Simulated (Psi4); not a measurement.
# C4H6 (methylenecyclopropane): a chain of runs

Aim: a geometry optimisation (BLYP/3-21G), then the harmonic vibrations, then the excited states (TDA-BLYP/3-21G) of C4H6 (methylenecyclopropane). 

The results are computed with Psi4 1.11.

**Measured values to compare with.**

From NIST CCCBDB, for the gas: dipole moment 0.4 D.

How close the calculation comes is told below.

**1. The molecule**

C4H6 has 10 atoms, charge 0, and is taken as a singlet. SMILES: `C=C1CC1`. All atoms were displaced at random from a relaxed shape. The run starts from this shape.

Bond lengths: C1–C2 1.313 Å, C2–C3 1.527 Å, C2–C4 1.543 Å, C1–H5 1.166 Å, C1–H6 0.949 Å, C3–H7 1.040 Å, C3–H8 1.151 Å, C4–H9 1.134 Å, C4–H10 0.946 Å. Some angles: C1–C2–C3 154.5°, C1–C2–C4 140.2°, C3–C2–C4 65.1°, C2–C1–H5 113.7°, C2–C1–H6 126.8°, C2–C3–H7 113.0°, C2–C3–H8 115.0°, C2–C4–H9 115.5°, C2–C4–H10 126.1°, H5–C1–H6 117.7°. A long bond or contact: C3–C4 1.651 Å.

**2. A geometry optimisation at BLYP/3-21G (density fitting) (run 1)**

Input file c4h6.sdf:

```

     RDKit          3D

 10 10  0  0  0  0  0  0  0  0999 V2000
   -1.1962    0.8747   -0.8403 C   0  0  0  0  0  0  0  0  0  0  0  0
   -0.2949    0.1489   -0.2192 C   0  0  0  0  0  0  0  0  0  0  0  0
    0.5718   -1.0909   -0.0105 C   0  0  0  0  0  0  0  0  0  0  0  0
    0.7425    0.2652    0.9164 C   0  0  0  0  0  0  0  0  0  0  0  0
   -1.8145    0.2794   -1.6295 H   0  0  0  0  0  0  0  0  0  0  0  0
   -1.5214    1.7260   -0.5752 H   0  0  0  0  0  0  0  0  0  0  0  0
    0.1038   -1.8229    0.5603 H   0  0  0  0  0  0  0  0  0  0  0  0
    1.3915   -1.2492   -0.8027 H   0  0  0  0  0  0  0  0  0  0  0  0
    1.6898    0.8318    0.6568 H   0  0  0  0  0  0  0  0  0  0  0  0
    0.5603    0.2210    1.8435 H   0  0  0  0  0  0  0  0  0  0  0  0
  2  1  2  0
  3  2  1  0
  4  3  1  0
  4  2  1  0
  5  1  1  0
  6  1  1  0
  7  3  1  0
  8  3  1  0
  9  4  1  0
 10  4  1  0
M  END
$$$$
```

Input file run.py:

```python
import psi4
from rdkit import Chem

psi4.set_memory(1600000000)
psi4.set_num_threads(1)
psi4.core.set_output_file('run.log', False)

rd = Chem.SDMolSupplier('c4h6.sdf', removeHs=False, sanitize=False)[0]
xyz = rd.GetConformer().GetPositions()
atoms = '\n'.join(f'{a.GetSymbol()} {x:.4f} {y:.4f} {z:.4f}' for a, (x, y, z) in zip(rd.GetAtoms(), xyz))
geom = psi4.geometry('0 1\n' + atoms + '\nsymmetry c1')

psi4.set_options(dict(basis='3-21G', geom_maxiter=60))

e_tot, wfn = psi4.optimize("blyp", molecule=geom, return_wfn=True)
print('E =', round(e_tot, 9))
print(geom.to_string(dtype='xyz', units='Angstrom'))
```

Command:

```sh
python run.py
```

run.log:

```text
[...]
  Running in c1 symmetry.
[...]
  Nuclear repulsion =  107.567522434586039
[...]
  Multiplicity = 1
[...]
  Nalpha       = 15
  Nbeta        = 15
[...]
    Number of basis functions: 48
[...]
   @DF-RKS iter   1:  -154.64448239535352   -1.55389e-01   1.59686e-02 DIIS/ADIIS
[...]
   @DF-RKS iter   6:  -155.01322019739587   -6.82121e-12   5.92928e-09 DIIS
[...]
  @DF-RKS Final Energy:  -155.01322019739587
   => Energetics <=
    Nuclear Repulsion Energy =            107.9840683109630390
    One-Electron Energy =                -420.7457348037954716
    Two-Electron Energy =                 181.4629051421492818
    DFT Exchange-Correlation Energy =     -23.7144588467127164
    Empirical Dispersion Energy =           0.0000000000000000
    VV10 Nonlocal Energy =                  0.0000000000000000
    Total Energy =                       -155.0132201973958672
[...]
  -Total Gradient:
     Atom            X                  Y                   Z
    ------   -----------------  -----------------  -----------------
       1        0.000040153231     0.000030158554    -0.000059918533
       2       -0.000082887052     0.000084275958     0.000153162175
       3        0.000008393896    -0.000137071632     0.000013733107
       4        0.000040831179    -0.000017104945    -0.000182429995
       5       -0.000006201036     0.000004741464     0.000008013630
       6        0.000014557876    -0.000063173587    -0.000018884336
       7       -0.000011650480     0.000014761292     0.000025093109
       8        0.000008181633     0.000085696148    -0.000014630344
       9        0.000011283761     0.000008312649     0.000036228301
      10       -0.000018369269    -0.000013192883     0.000042239962
[...]
```

On the terminal:

```text
Some dependencies such as QCElemental have not yet finished migration to pydantic v2. If issues are encountered please downgrade pydantic or upgrade QCElemental as appropriate
	Previous geometry is closer to target in internal coordinates, so using that one.

	Best geometry has RMS(Delta(q)) = 3.40e-06

	Previous geometry is closer to target in internal coordinates, so using that one.

	Best geometry has RMS(Delta(q)) = 1.27e-06

	Previous geometry is closer to target in internal coordinates, so using that one.

	Best geometry has RMS(Delta(q)) = 5.64e-07

Optimizer: Optimization complete!
E = -155.013220197
10
0 1 C4H6
C                    -1.224487200859     0.743860611391    -0.798509765027
C                    -0.235425266458     0.142481109602    -0.151809916244
C                     0.596753186425    -1.082606604408     0.031362563218
C                     0.825232108551     0.219128129205     0.894642712293
H                    -1.787009853139     0.235375739746    -1.586700009196
H                    -1.517988125630     1.772150889297    -0.569352282763
H                     0.154781712727    -1.945683854736     0.535631673162
H                     1.350564023771    -1.319940035992    -0.723623188623
H                     1.724030290263     0.805677836883     0.687971498191
H                     0.527214295465     0.180190674079     1.945579773120
```

Wall time 71 s (1 thread of AMD EPYC 7R43 (Zen 3), shared host); peak memory 0.55 GiB.

The path in brief:

```tsv
step	energy from the first frame kept (eV)	largest force (eV/Å)
0	0.0000	9.6077
1	-1.2641	2.3471
2	-1.4166	0.8045
3	-1.4442	0.2498
4	-1.4495	0.0756
5	-1.4503	0.0440
6	-1.4504	0.0290
7	-1.4505	0.0151
8	-1.4505	0.0099
```

After the run. Bond lengths: C1–C2 1.326 Å, C2–C3 1.492 Å, C2–C4 1.492 Å, C3–C4 1.579 Å, C1–H5 1.094 Å, C1–H6 1.094 Å, C3–H7 1.093 Å, C3–H8 1.093 Å, C4–H9 1.093 Å, C4–H10 1.093 Å. Some angles: C1–C2–C3 148.0°, C1–C2–C4 148.1°, C3–C2–C4 63.9°, C2–C3–C4 58.1°, C2–C4–C3 58.1°, C2–C1–H5 121.6°, C2–C1–H6 121.6°, C2–C3–H7 118.6°, C2–C3–H8 118.6°, C4–C3–H7 117.2°.

**3. Vibrational wavenumbers at BLYP/3-21G (density fitting) (run 2)**

Input file calc.inp:

```
memory 1600 MB

molecule {
  C     -1.256106     0.787541    -0.831621
  C     -0.267044     0.186161    -0.184922
  C      0.565134    -1.038926    -0.001749
  C      0.793613     0.262809     0.861531
  H     -1.818629     0.279056    -1.619812
  H     -1.549607     1.815831    -0.602464
  H      0.123163    -1.902003     0.502520
  H      1.318945    -1.276260    -0.756735
  H      1.692412     0.849358     0.654860
  H      0.495596     0.223871     1.912468
  units angstrom
  symmetry c1
}

set t 298.15
set rotational_symmetry_number 2

result, w = frequency('blyp/3-21G', return_wfn=True)
print_variables()
```

Command:

```sh
psi4 -i calc.inp -o calc.out -n 1
```

calc.out:

```text
[...]
  Running in c1 symmetry.
[...]
  Nuclear repulsion =  107.984076691988804
[...]
  Multiplicity = 1
[...]
  Nalpha       = 15
  Nbeta        = 15
[...]
    Number of basis functions: 48
[...]
   @DF-RKS iter   1:  -154.70383205735232   -1.29351e-01   1.57769e-02 DIIS/ADIIS
[...]
   @DF-RKS iter  11:  -155.01321784623318   -6.11067e-12   2.82956e-09 DIIS
[...]
  @DF-RKS Final Energy:  -155.01321784623318
   => Energetics <=
    Nuclear Repulsion Energy =            107.9917870590290647
    One-Electron Energy =                -420.7602558830150201
    Two-Electron Energy =                 181.4704375297563956
    DFT Exchange-Correlation Energy =     -23.7151865520036367
    Empirical Dispersion Energy =           0.0000000000000000
    VV10 Nonlocal Energy =                  0.0000000000000000
    Total Energy =                       -155.0132178462331751
[...]
  -Total Gradient:
     Atom            X                  Y                   Z
    ------   -----------------  -----------------  -----------------
       1        0.000039942517     0.000031121767    -0.000060428551
       2       -0.000147933524     0.000051107908     0.000211336100
       3       -0.000014755181    -0.000157641947     0.000023421749
       4       -0.000065626733     0.000043091705     0.000659150507
       5       -0.000000013391     0.000007955522     0.000000554086
       6        0.000009118578    -0.000065797503    -0.000012641167
       7       -0.000016790936     0.000016579588     0.000018593008
       8        0.000014266105     0.000080443388    -0.000009121431
       9       -0.000155322733    -0.000088892953     0.000257777622
      10        0.000341369539     0.000079483701    -0.001086035807
[...]
  ==> Harmonic Vibrational Analysis <==
[...]
  Freq [cm^-1]                 303.8989            357.4311            621.6638
[...]
```

On the terminal:

```text
Warning: used thermodynamics relations inappropriate for low-frequency modes: ['303.8989' '357.4311' '621.6638']
```

Wall time 7.5 min (1 thread of AMD EPYC 7R43 (Zen 3), shared host); peak memory 0.49 GiB.

**4. The excited states at TDA-BLYP/3-21G (density fitting, save jk yes) (run 3)**

Input file run.py:

```python
import psi4

psi4.set_memory(1600000000)
psi4.set_num_threads(1)
psi4.core.set_output_file('run.log', False)

geom = psi4.geometry("""
0 1
C     -2.37369632     1.48823680    -1.57153593
C     -0.50464002     0.35179331    -0.34945193
C      1.06794848    -1.96328560    -0.00330513
C      1.49971122     0.49663703     1.62805764
H     -3.43671073     0.52733941    -3.06100105
H     -2.92833283     3.43142328    -1.13849196
H      0.23274434    -3.59426476     0.94962517
H      2.49244482    -2.41178186    -1.43002190
H      3.19819517     1.60505400     1.23750605
H      0.93654071     0.42305488     3.61404074
units bohr
symmetry c1
""")

psi4.set_options({
    'basis': '3-21G',
    'reference': 'rks',
    'save_jk': True,
})

from psi4.driver.procrouting.response.scf_response import tdscf_excitations
energy_value, wavefunction = psi4.energy("BLYP", return_wfn=True)
states = tdscf_excitations(wavefunction, states=6, tda=True)
for k, s in enumerate(states, 1):
    print(f"root {k}: {s['EXCITATION ENERGY'] * 27.211386:.4f} eV  f = {s['OSCILLATOR STRENGTH (LEN)']:.4f}  {s['SYMMETRY']}")
print('E =', round(energy_value, 9))
```

Command:

```sh
python run.py
```

run.log:

```text
[...]
  Running in c1 symmetry.
[...]
  Nuclear repulsion =  107.984076815871916
[...]
  Multiplicity = 1
[...]
  Nalpha       = 15
  Nbeta        = 15
[...]
    Number of basis functions: 48
[...]
   @DF-RKS iter   1:  -154.70383205599683   -1.29351e-01   1.57769e-02 ADIIS/DIIS
[...]
   @DF-RKS iter   9:  -155.01322019758481   -4.24842e-09   7.53123e-08 DIIS
[...]
  @DF-RKS Final Energy:  -155.01322019758481
   => Energetics <=
    Nuclear Repulsion Energy =            107.9840768158719158
    One-Electron Energy =                -420.7457440589370208
    Two-Electron Energy =                 181.4629057118604010
    DFT Exchange-Correlation Energy =     -23.7144586663801000
    Empirical Dispersion Energy =           0.0000000000000000
    VV10 Nonlocal Energy =                  0.0000000000000000
    Total Energy =                       -155.0132201975848147
[...]
 Multipole Moments:
 ------------------------------------------------------------------------------------
     Multipole            Electronic (a.u.)      Nuclear  (a.u.)        Total (a.u.)
 ------------------------------------------------------------------------------------
 L = 1.  Multiply by 2.5417464519 to convert [e a0] to [Debye]
 Dipole X            :         -0.3231043            0.4233552            0.1002509
 Dipole Y            :          0.1949005           -0.2552069           -0.0603063
 Dipole Z            :         -0.2067185            0.2714039            0.0646854
 Magnitude           :                                                    0.1336836
[...]
                                    Excitation Energy         Total Energy        Oscillator Strength             Rotatory Strength
[...]
Excited State    1 (1 A):   0.24674 au   184.66 nm f = 0.0000
[...]
Excited State    3 (1 A):   0.30159 au   151.08 nm f = 0.5030
[...]
```

The script printed:

```text
root 1: 6.7141 eV  f = 0.0000  A
root 2: 6.8821 eV  f = 0.0005  A
root 3: 8.2066 eV  f = 0.5030  A
root 4: 8.6652 eV  f = 0.0000  A
root 5: 8.8844 eV  f = 0.0370  A
root 6: 8.9261 eV  f = 0.0180  A
E = -155.013220198
```

Run time: 23 s. Hardware: 1 thread of AMD EPYC 7R43 (Zen 3), shared host; peak memory 0.47 GiB.

The roots found:

```tsv
excited state	energy (eV)	strength	label
1	6.714	0.0000	A 1
2	6.882	0.0005	A 1
3	8.207	0.5030	A 1
4	8.665	0.0000	A 1
5	8.884	0.0370	A 1
6	8.926	0.0180	A 1
```

**5. Outcome**

```
                                                                    quantity             value
                                  run 1, BLYP/3-21G: total energy at the end     -155.01322 Eh
                                            run 1, BLYP/3-21G: dipole moment            0.34 D
                                              run 1, BLYP/3-21G: HOMO energy          -5.82 eV
                                              run 1, BLYP/3-21G: LUMO energy          -0.14 eV
                                            run 1, BLYP/3-21G: HOMO–LUMO gap           5.68 eV
                               run 2, BLYP/3-21G: lowest harmonic wavenumber          304 cm⁻¹
                              run 2, BLYP/3-21G: highest harmonic wavenumber         3143 cm⁻¹
                                        run 2, BLYP/3-21G: zero-point energy      219.2 kJ/mol
run 2, BLYP/3-21G: ideal-gas entropy at 298.15 K (symmetry number 2 as used)  64.6 cal/(mol K)
                    run 3, TDA-BLYP/3-21G: ground-state or mean-field energy     -155.01322 Eh
               run 3, TDA-BLYP/3-21G: dipole moment (BLYP Kohn–Sham density)            0.34 D
                run 3, TDA-BLYP/3-21G: HOMO energy (BLYP Kohn–Sham orbitals)          -5.82 eV
                run 3, TDA-BLYP/3-21G: LUMO energy (BLYP Kohn–Sham orbitals)          -0.14 eV
              run 3, TDA-BLYP/3-21G: HOMO–LUMO gap (BLYP Kohn–Sham orbitals)           5.68 eV
                             run 3, TDA-BLYP/3-21G: lowest excitation energy           6.71 eV
```

In words: The optimisation (run 1, BLYP/3-21G) took 9 steps and changed the energy by -1.451 eV. All 24 modes (run 2, BLYP/3-21G) are real, so the shape is a minimum at this level. At BLYP/3-21G: Experiment gives 0.40 D for the dipole moment (NIST CCCBDB), so the computed value is 0.06 D (15 %) too low. The brightest of the 6 transitions from the ground state lies at 8.21 eV (151 nm, f = 0.503); the lowest, at 6.71 eV, has f = 0.000. The basis has no diffuse functions, so Rydberg states are missing or pushed up, and the true lowest state may lie lower. Roots above 5.8 eV lie over the negative of the HOMO energy, where those of Rydberg kind are poorly described; valence roots are less touched.
